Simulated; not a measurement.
# C6H12: single points with varied inputs

Aim: run C6H12 under a spread of inputs, and see what each costs and gives.

Program: an electronic-structure code, Gaussian basis. Level of theory: the settings change from run to run. These are calculated values, not measurements.

## Step 1: The molecule

An earlier PBE0-D4 in a triple-zeta def2 set relaxation fixed the geometry.

SMILES `CC/C=C/CC`, 18 atoms, charge 0, spin multiplicity 1.

Atoms are counted from 1 here; the program's logs count them from 0.

Bond lengths: C1–C2 1.525 Å, C1–H7 1.093 Å, C1–H8 1.093 Å, C1–H9 1.093 Å, C2–C3 1.492 Å, C2–H10 1.094 Å, C2–H11 1.097 Å, C3–C4 1.327 Å, C3–H12 1.091 Å, C4–C5 1.492 Å, C4–H13 1.091 Å, C5–C6 1.525 Å, C5–H14 1.094 Å, C5–H15 1.097 Å, C6–H16 1.093 Å, C6–H17 1.093 Å, C6–H18 1.093 Å. Angles: C2–C1–H7 111.3°, C2–C1–H8 111.0°, C2–C1–H9 110.8°, H7–C1–H8 107.8°, H7–C1–H9 108.2°, H8–C1–H9 107.6°, C1–C2–C3 112.5°, C1–C2–H10 110.0°, C1–C2–H11 108.8°, C3–C2–H10 109.4°, C3–C2–H11 109.3°, H10–C2–H11 106.5°, C2–C3–C4 125.4°, C2–C3–H12 116.1°, C4–C3–H12 118.6°, C3–C4–C5 125.4°, C3–C4–H13 118.6°, C5–C4–H13 116.1° and more.

## Step 2: PBE0-DH/cc-pVTZ

This run has coordinates scaled by 1.12, a point charge of 2.00 e beside it.

Contents of in.yaml:

```yaml
crystal:
  periodic: [false, false, false]
  atoms:
    - {symbol: C, position_ang: [-1.261036, -2.876369, -0.423135]}
    - {symbol: C, position_ang: [0.101873, -2.030989, -1.009429]}
    - {symbol: C, position_ang: [0.568607, -0.786515, 0.004030]}
    - {symbol: C, position_ang: [0.618235, 0.652238, -0.366492]}
    - {symbol: C, position_ang: [1.055271, 1.900076, 0.656032]}
    - {symbol: C, position_ang: [-0.197066, 3.041331, 0.868447]}
    - {symbol: H, position_ang: [-1.559148, -3.805076, -1.161975]}
    - {symbol: H, position_ang: [-1.046171, -3.339067, 0.690184]}
    - {symbol: H, position_ang: [-2.229083, -2.133200, -0.334332]}
    - {symbol: H, position_ang: [-0.130664, -1.582189, -2.126101]}
    - {symbol: H, position_ang: [1.033872, -2.821455, -1.138141]}
    - {symbol: H, position_ang: [0.874045, -1.107339, 1.142793]}
    - {symbol: H, position_ang: [0.301851, 0.974302, -1.501911]}
    - {symbol: H, position_ang: [1.392191, 1.439474, 1.740829]}
    - {symbol: H, position_ang: [2.041296, 2.473544, 0.198963]}
    - {symbol: H, position_ang: [-0.543574, 3.518914, -0.204671]}
    - {symbol: H, position_ang: [0.159999, 3.963374, 1.589275]}
    - {symbol: H, position_ang: [-1.180510, 2.518945, 1.375647]}
basis:
  gaussian: {orbitals: cc-pVTZ, point_charges: [{charge: 2.00, position_ang: [6.642, -0.034, -0.826]}]}
hamiltonian: {xc: {name: PBE0-DH}}
```

Command:

```bash
> dft run in.yaml --threads 2 --pin off --events-out ev --progress --plain --max-ram 32768MiB --backend cuda --devices 0, --max-vram 18GiB
```

The program printed:

```text
Functional definition: PBE0-DH
  name "PBE0-DH"
  cite "Brémond & Adamo, J. Chem. Phys. 135, 024106 (2011) doi:10.1063/1.3604569"
  cite "Perdew, Burke & Ernzerhof, Phys. Rev. Lett. 77, 3865 (1996) doi:10.1103/PhysRevLett.77.3865"
  parameter a = 1/2
  parameter c = 1/8
  exchange = (1 - a)*pbe_x + a*exact_x
  correlation = (1 - c)*pbe_c + c*(mp2_os + mp2_ss)
1973 factors; integrals over basis functions are off by at most 9.4e-4 eV
mean field evaluation 1: about -6397.7625 eV, gradient 4.2e1 eV
mean field evaluation 2: about -6397.8910 eV, gradient 4.2e1 eV
mean field evaluation 4: about -6402.6880 eV, gradient 2.6e0 eV
mean field evaluation 8: about -6402.7117 eV, gradient 5.0e-1 eV
mean field evaluation 16: about -6402.7124 eV, gradient 1.1e-4 eV
mean field -6402.71236606 eV, -235.2953395386 hartree, gradient 4.2e-6 eV, S^2 0.000000; 0 other end points of the search recorded, 0 dependent functions left out
6 core orbitals not correlated: weight in the atoms' cores, before any rotation towards them, 1.000 or more for the frozen orbitals, at most 0.000 for the correlated occupied ones
reference -6402.71239323 eV, -235.2953405367 hartree; 18, 18 occupied and 324, 324 virtual orbitals, 1973 factors
second order -35.98050140 eV of doubles, -0.00000000 eV of singles
Total energy: -6407.20995590 eV, -235.4606229164 hartree
```

It took 11 s on 1 × H100 (card shared with other runs) with 2 threads of AMD EPYC 7R13, shared host; peak host memory 1.4 GiB.

## Step 3: PBEsol/def2-SVP

Set apart from the defaults: charge +1, multiplicity 2, D4 dispersion.

Contents of in.yaml:

```yaml
crystal:
  periodic: [false, false, false]
  atoms:
    - {symbol: C, position_ang: [-1.125925, -2.568187, -0.377799]}
    - {symbol: C, position_ang: [0.090958, -1.813383, -0.901275]}
    - {symbol: C, position_ang: [0.507684, -0.702245, 0.003599]}
    - {symbol: C, position_ang: [0.551996, 0.582355, -0.327225]}
    - {symbol: C, position_ang: [0.942206, 1.696496, 0.585743]}
    - {symbol: C, position_ang: [-0.175952, 2.715474, 0.775399]}
    - {symbol: H, position_ang: [-1.392097, -3.397390, -1.037477]}
    - {symbol: H, position_ang: [-0.934081, -2.981310, 0.616236]}
    - {symbol: H, position_ang: [-1.990253, -1.904643, -0.298511]}
    - {symbol: H, position_ang: [-0.116665, -1.412669, -1.898305]}
    - {symbol: H, position_ang: [0.923100, -2.519156, -1.016198]}
    - {symbol: H, position_ang: [0.780397, -0.988695, 1.020351]}
    - {symbol: H, position_ang: [0.269510, 0.869913, -1.340992]}
    - {symbol: H, position_ang: [1.243027, 1.285244, 1.554312]}
    - {symbol: H, position_ang: [1.822586, 2.208521, 0.177646]}
    - {symbol: H, position_ang: [-0.485334, 3.141887, -0.182742]}
    - {symbol: H, position_ang: [0.142856, 3.538727, 1.418995]}
    - {symbol: H, position_ang: [-1.054027, 2.249058, 1.228256]}
basis:
  gaussian: {orbitals: def2-SVP}
total_charge: 1
magnetization: {spin_polarized: true, initial_magnetization: 1}
hamiltonian: {xc: {name: PBEsol}, dispersion: d4}
```

Command:

```bash
> dft run in.yaml --threads 2 --pin off --events-out ev --progress --plain --max-ram 32768MiB --backend cpu
```

The program printed:

```text
Functional definition: PBEsol
  name "PBEsol"
  cite "Perdew et al., Phys. Rev. Lett. 100, 136406 (2008) doi:10.1103/PhysRevLett.100.136406"
  cite "Perdew, Burke & Ernzerhof, Phys. Rev. Lett. 77, 3865 (1996) doi:10.1103/PhysRevLett.77.3865"
  parent pbesol
  exchange = pbesol_x
  correlation = pbesol_c
1644 factors; their error is unknown
mean field evaluation 1: about -6345.9030 eV, gradient 6.3e1 eV
mean field evaluation 2: about -6321.5742 eV, gradient 8.9e1 eV
mean field evaluation 4: about -6366.0984 eV, gradient 9.5e0 eV
mean field evaluation 8: about -6366.6275 eV, gradient 3.8e-1 eV
mean field evaluation 16: about -6366.5537 eV, gradient 2.6e-3 eV
mean field evaluation 32: about -6364.3289 eV, gradient 3.1e0 eV
mean field -6366.55367963 eV, -233.9665323213 hartree, gradient 1.8e-5 eV, S^2 0.751215; 4 other end points of the search recorded, 0 dependent functions left out
reference -6366.55372590 eV, -233.9665340219 hartree; 24, 23 occupied and 120, 121 virtual orbitals, 1644 factors
Total energy: -6366.65408602 eV, -233.9702221881 hartree
```

Run time: 9.5 s. Hardware: 2 threads of AMD EPYC 7R13, shared host.

⟨S²⟩ 0.751.

## Step 4: CAM-B3LYP/cc-pVDZ

Options: a point charge of 0.50 e beside it, the search for lower states set to off.

Changes to in.yaml since step 3:

```diff
@@ -22,5 +22,4 @@
 basis:
-  gaussian: {orbitals: def2-SVP}
-total_charge: 1
-magnetization: {spin_polarized: true, initial_magnetization: 1}
-hamiltonian: {xc: {name: PBEsol}, dispersion: d4}
+  gaussian: {orbitals: cc-pVDZ, point_charges: [{charge: 0.50, position_ang: [5.260, 0.992, -0.554]}]}
+hamiltonian: {xc: {name: CAM-B3LYP}}
+scf: {lower_state_search: off}
```

The command is unchanged.

The program printed (excerpt; [...] marks lines left out):

```text
Functional definition: CAM-B3LYP
  name "CAM-B3LYP"
  cite "Yanai, Tew & Handy, Chem. Phys. Lett. 393, 51 (2004) doi:10.1016/j.cplett.2004.06.011"
  cite "Iikura, Tsuneda, Yanai & Hirao, J. Chem. Phys. 115, 3540 (2001) doi:10.1063/1.1383587"
  cite "Becke, Phys. Rev. A 38, 3098 (1988) doi:10.1103/PhysRevA.38.3098"
  cite "Lee, Yang & Parr, Phys. Rev. B 37, 785 (1988) doi:10.1103/PhysRevB.37.785"
  cite "Vosko, Wilk & Nusair, Can. J. Phys. 58, 1200 (1980) doi:10.1139/p80-159"
[...]
  # Exact exchange under (alpha + beta erf(omega r))/r, Becke's under what is left of 1/r.
[...]
1776 factors; their error is unknown
528 factors; integrals over basis functions are off by at most 7.6e-6 eV
[...]
mean field -6413.80092092 eV, -235.7028364136 hartree, gradient 1.8e-6 eV, S^2 0.000000; 0 other end points of the search recorded, 0 dependent functions left out
reference -6413.80105184 eV, -235.7028412247 hartree; 24, 24 occupied and 120, 120 virtual orbitals, 1776 factors
Total energy: -6413.80105184 eV, -235.7028412247 hartree
Checks for a lower state left out: stability, starts, cluster_reference, orbital_swaps, neighbouring_geometries, increment
```

Wall time 2.5 s (2 threads of AMD EPYC 7R13, shared host).

## Step 5: wPBEh/def2-SVPD

Set apart from the defaults: density fitting with cc-pVTZ-jkfit.

Changes to in.yaml since step 4:

```diff
@@ -22,4 +22,4 @@
 basis:
-  gaussian: {orbitals: cc-pVDZ, point_charges: [{charge: 0.50, position_ang: [5.260, 0.992, -0.554]}]}
-hamiltonian: {xc: {name: CAM-B3LYP}}
-scf: {lower_state_search: off}
+  gaussian: {orbitals: def2-SVPD, fitting: {mean_field: cc-pVTZ-jkfit}}
+hamiltonian: {xc: {name: wPBEh}}
+output: {forces: true}
```

Launched as before.

The program printed (excerpt; [...] marks lines left out):

```text
Functional definition: wPBEh
  name "wPBEh"
  cite "Heyd, Scuseria & Ernzerhof, J. Chem. Phys. 118, 8207 (2003) doi:10.1063/1.1564060"
  cite "Krukau, Vydrov, Izmaylov & Scuseria, J. Chem. Phys. 125, 224106 (2006) doi:10.1063/1.2404663"
  cite "Heyd & Scuseria, J. Chem. Phys. 120, 7274 (2004) doi:10.1063/1.1668634"
  cite "Ernzerhof & Perdew, J. Chem. Phys. 109, 3313 (1998) doi:10.1063/1.476928"
  cite "Perdew, Burke & Ernzerhof, Phys. Rev. Lett. 77, 3865 (1996) doi:10.1103/PhysRevLett.77.3865"
  parent pbe
[...]
834 factors; integrals over basis functions are off by at most 1.3e-1 eV
834 factors; integrals over basis functions are off by at most 1.9e-7 eV
[...]
mean field -6405.99958788 eV, -235.4161427120 hartree, gradient 2.7e-5 eV, S^2 0.000000; 0 other end points of the search recorded, 0 dependent functions left out
[...]
Atom 8 at    -1.990253    -1.904643    -0.298511 Å, force    -0.183912     0.135547     0.017987 eV/Å
Atom 9 at    -0.116665    -1.412669    -1.898305 Å, force    -0.034854     0.078288    -0.204644 eV/Å
Atom 10 at     0.923100    -2.519156    -1.016198 Å, force     0.171738    -0.136985    -0.032441 eV/Å
Atom 11 at     0.780397    -0.988695     1.020351 Å, force     0.067339    -0.062062     0.232038 eV/Å
Atom 12 at     0.269510     0.869913    -1.340992 Å, force    -0.060986     0.061321    -0.233972 eV/Å
Atom 13 at     1.243027     1.285244     1.554312 Å, force     0.068834    -0.082138     0.194271 eV/Å
Atom 14 at     1.822586     2.208521     0.177646 Å, force     0.184754     0.096676    -0.076423 eV/Å
Atom 15 at    -0.485334     3.141887    -0.182742 Å, force    -0.066560     0.096472    -0.201213 eV/Å
Atom 16 at     0.142856     3.538727     1.418995 Å, force     0.065445     0.178694     0.135952 eV/Å
Atom 17 at    -1.054027     2.249058     1.228256 Å, force    -0.186310    -0.093670     0.095089 eV/Å
Dipole moment:     0.004101    -0.000463    -0.001253 e Å
```

It took 7.5 s on 2 threads of AMD EPYC 7R13, shared host.

Largest force 0.365 eV/Å, dipole 0.02 D.

## Step 6: SPW92/aug-cc-pVDZ

Options: high accuracy.

Changes to in.yaml since step 5:

```diff
@@ -22,4 +22,5 @@
 basis:
-  gaussian: {orbitals: def2-SVPD, fitting: {mean_field: cc-pVTZ-jkfit}}
-hamiltonian: {xc: {name: wPBEh}}
+  gaussian: {orbitals: aug-cc-pVDZ}
+hamiltonian: {xc: {name: SPW92}}
+accuracy: high
 output: {forces: true}
```

Same command.

The program printed (excerpt; [...] marks lines left out):

```text
Functional definition: SPW92
  name "SPW92"
  cite "Dirac, Proc. Camb. Phil. Soc. 26, 376 (1930) doi:10.1017/S0305004100016108"
  cite "Slater, Phys. Rev. 81, 385 (1951) doi:10.1103/PhysRev.81.385"
  cite "Perdew & Wang, Phys. Rev. B 45, 13244 (1992) doi:10.1103/PhysRevB.45.13244"
[...]
4802 factors; integrals over basis functions are off by at most 3.1e-9 eV
[...]
mean field -6356.55977658 eV, -233.5992631584 hartree, gradient 5.4e-8 eV, S^2 0.000000; 0 other end points of the search recorded, 0 dependent functions left out
[...]
reference -6356.55978959 eV, -233.5992636364 hartree; 24, 24 occupied and 222, 222 virtual orbitals, 4802 factors
Total energy: -6356.55978959 eV, -233.5992636364 hartree
Atom 0 at    -1.125925    -2.568187    -0.377799 Å, force     0.519134     0.312573    -0.215540 eV/Å
[...]
Atom 8 at    -1.990253    -1.904643    -0.298511 Å, force    -0.418128     0.341200     0.040002 eV/Å
Atom 9 at    -0.116665    -1.412669    -1.898305 Å, force    -0.101046     0.236985    -0.495993 eV/Å
Atom 10 at     0.923100    -2.519156    -1.016198 Å, force     0.400653    -0.341990    -0.048068 eV/Å
Atom 11 at     0.780397    -0.988695     1.020351 Å, force     0.153875    -0.156125     0.578460 eV/Å
Atom 12 at     0.269510     0.869913    -1.340992 Å, force    -0.163116     0.157151    -0.575632 eV/Å
Atom 13 at     1.243027     1.285244     1.554312 Å, force     0.143766    -0.241821     0.482953 eV/Å
Atom 14 at     1.822586     2.208521     0.177646 Å, force     0.420331     0.249130    -0.202657 eV/Å
Atom 15 at    -0.485334     3.141887    -0.182742 Å, force    -0.148992     0.200614    -0.480769 eV/Å
Atom 16 at     0.142856     3.538727     1.418995 Å, force     0.157374     0.401226     0.314858 eV/Å
Atom 17 at    -1.054027     2.249058     1.228256 Å, force    -0.429831    -0.245274     0.218978 eV/Å
Dipole moment:     0.004739    -0.000535    -0.001447 e Å
```

Run time: 35 s. Hardware: 2 threads of AMD EPYC 7R13, shared host; peak memory 1.9 GiB.

Largest force 0.811 eV/Å, dipole 0.02 D.

(Continued in part 2 of 2.)
